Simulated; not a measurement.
ZnCu (CsCl type, Pm-3m), the unnamed program at the PBEsol level (PAW), all energies at zero smearing, with the estimated change up to a 700 eV cutoff added, with one set of potentials and settings (totals compare only within such a set). Cell of 2 atoms (1 Cu, 1 Zn): -9869.892 eV.

```csv
element,reference phase,E (eV/atom)
Cu,"Fm-3m, 1 atoms in the cell",-6588.7768
Zn,"P6_3/mmc, 2 atoms in the cell",-3280.9077
```

Formation energy per atom, worked out: (-9869.892 − 1×(-6588.7768) − 1×(-3280.9077))/2 = -0.104 eV/atom (-10 kJ per mol of atoms), at 0 K, without zero-point energy or fitted corrections.

Measured, for comparison: ΔH_f (eV/atom) -0.12 [temperature not stated; as given in Niraj K. Nepal, Santosh Adhikari, Bimal Neupane et al., Physical review. B. (2020), arXiv:2007.11150] against -0.10. The calculation is for a static lattice.

Symmetry was held in the PBEsol relaxation; of distortions, only those at the zone centre were tested. The run is not spin-polarised. The references are the lowest solids computed at this level, not always the standard phases.

Potentials: the later of the program's two PAW sets.
